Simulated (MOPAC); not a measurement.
Input for MOPAC: PM6 on CF4 (SMILES FC(F)(F)F), a point of a bond scan (R = 3.580 Å).

```
PM6 1SCF PRECISE CHARGE=0 THREADS=1
CF4

F     -0.13737532 1    -2.79629248 1    -2.23165849 1
C      0.00000000 1     0.00000000 1    -0.00000000 1
F     -0.13658898 1     1.12376048 1    -0.69055263 1
F     -0.97996452 1    -0.09483379 1     0.88827541 1
F      1.16743325 1     0.00673719 1     0.62881741 1
```

The log:

```
*******************************************************************************
 **                                                                           **
 **                              MOPAC v23.2.5                                **
 **                                                                           **
 *******************************************************************************
 ** MOPAC's Digital Object Identifier: https://doi.org/10.5281/zenodo.6511958 **
 **                                                                           **
 ** Please cite the open-source release paper for use of this MOPAC version:  **
 ** J. E. Moussa and J. J. P. Stewart (2026)                                  **
 ** MOPAC: An open-source semiempirical molecular orbital program             **
 ** J. Open Source Softw., 11(119), 8025, https://doi.org/10.21105/joss.08025 **
 *******************************************************************************

                              PM6 CALCULATION RESULTS

 *******************************************************************************
 *  PM6        - The PM6 Hamiltonian to be used
 *
 *
 *
 *                 CHARGE ON SYSTEM = 0
 *
 *
 *
 *  PRECISE    - TIGHTER CRITERIA TO BE USED
 *  1SCF       - DO 1 SCF AND THEN STOP
 *  THREADS=1  - MULTI-THREADING NOT USED
 *  T=         - A TIME OF 172800.0 SECONDS REQUESTED
 *  DUMP=N     - RESTART FILE WRITTEN EVERY 7200.0 SECONDS REQUESTED
 *******************************************************************************
PM6 1SCF PRECISE CHARGE=0 THREADS=1
 CF4

   ATOM   CHEMICAL          X               Y               Z
  NUMBER   SYMBOL      (ANGSTROMS)     (ANGSTROMS)     (ANGSTROMS)

     1       F         -0.13737532  *  -2.79629248  *  -2.23165849  *
     2       C          0.00000000  *   0.00000000  *  -0.00000000  *
     3       F         -0.13658898  *   1.12376048  *  -0.69055263  *
     4       F         -0.97996452  *  -0.09483379  *   0.88827541  *
     5       F          1.16743325  *   0.00673719  *   0.62881741  *



          CARTESIAN COORDINATES

    NO.       ATOM           X           Y           Z

     1         F         -0.1374     -2.7963     -2.2317
     2         C          0.0000      0.0000     -0.0000
     3         F         -0.1366      1.1238     -0.6906
     4         F         -0.9800     -0.0948      0.8883
     5         F          1.1674      0.0067      0.6288

 General Reference for PM6:
 "Optimization of Parameters for Semiempirical Methods V: Modification of NDDO Approximations
 and Application to 70 Elements", J. J. P. Stewart, J. Mol. Mod., 13, 1173-1213 (2007)
 URL: https://link.springer.com/article/10.1007/s00894-007-0233-4

           Empirical Formula: C F4  =     5 atoms



      MOLECULAR POINT GROUP   :   C3v


      RHF CALCULATION, NO. OF DOUBLY OCCUPIED LEVELS = 16


 -------------------------------------------------------------------------------
 PM6 1SCF PRECISE CHARGE=0 THREADS=1
 CF4



     1SCF WAS SPECIFIED, SO BFGS WAS NOT USED
     SCF FIELD WAS ACHIEVED


                              PM6 CALCULATION
                                                       MOPAC v23.2.5 Linux




          FINAL HEAT OF FORMATION =        -50.84986 KCAL/MOL =    -212.75580 KJ/MOL


          COSMO AREA              =        109.37 SQUARE ANGSTROMS
          COSMO VOLUME            =         85.88 CUBIC ANGSTROMS

          IONIZATION POTENTIAL    =          9.300274 EV
          HOMO LUMO ENERGIES (EV) =         -9.300 -5.267
          NO. OF FILLED LEVELS    =         16
          MOLECULAR WEIGHT        =         88.0046         POINT GROUP:  C3v

          MOLECULAR DIMENSIONS (Angstroms)

            Atom       Atom       Distance
            F     4    F     1     4.21210
            F     5    F     3     2.16540
            F     1    F     5     1.79078


          SCF CALCULATIONS        =          1





   ATOM   CHEMICAL          X               Y               Z
  NUMBER   SYMBOL      (ANGSTROMS)     (ANGSTROMS)     (ANGSTROMS)

     1       F         -0.13737532  *  -2.79629248  *  -2.23165849  *
     2       C          0.00000000  *   0.00000000  *  -0.00000000  *
     3       F         -0.13658898  *   1.12376048  *  -0.69055263  *
     4       F         -0.97996452  *  -0.09483379  *   0.88827541  *
     5       F          1.16743325  *   0.00673719  *   0.62881741  *

                             CARTESIAN COORDINATES

   1    F       -0.137375320    -2.796292480    -2.231658490
   2    C        0.000000000     0.000000000    -0.000000000
   3    F       -0.136588980     1.123760480    -0.690552630
   4    F       -0.979964520    -0.094833790     0.888275410
   5    F        1.167433250     0.006737190     0.628817410


           Empirical Formula: C F4  =     5 atoms



      MOLECULAR POINT GROUP   :   C3v


                  EIGENVALUES
 -44.30759 -44.30414 -44.30413 -38.86325 -25.20257 -20.52515 -20.52515 -19.69881
 -18.14467 -18.08661 -18.08657 -17.09917 -17.09916 -14.59784 -14.59784  -9.30027
  -5.26728   0.53312   1.47388   1.47390


              NET ATOMIC CHARGES AND DIPOLE CONTRIBUTIONS

  ATOM NO.   TYPE          CHARGE      No. of ELECS.   s-Pop       p-Pop
    1          F          -0.230064        7.2301     2.00000     5.23007
    2          C           0.541347        3.4587     1.33260     2.12606
    3          F          -0.103750        7.1037     1.97013     5.13362
    4          F          -0.103768        7.1038     1.97013     5.13364
    5          F          -0.103766        7.1038     1.97013     5.13363
 DIPOLE           X         Y         Z       TOTAL
 POINT-CHG.     0.126     2.574     2.054     3.296
 HYBRID         0.015     0.302     0.241     0.386
 SUM            0.141     2.876     2.295     3.682


          ATOMIC ORBITAL ELECTRON POPULATIONS

     Atom    s        px        py        pz
    1  F   2.00000   1.99885   1.53913   1.69209
    2  C   1.33260   0.72438   0.69561   0.70606
    3  F   1.97013   1.96382   1.38727   1.78252
    4  F   1.97013   1.58568   1.94224   1.60572
    5  F   1.97013   1.41904   1.94175   1.77285

 **********************
 *                    *
 * JOB ENDED NORMALLY *
 *                    *
 **********************




 == MOPAC DONE ==
```

The run finished.

Cost: around 0.13 core-seconds (rough).
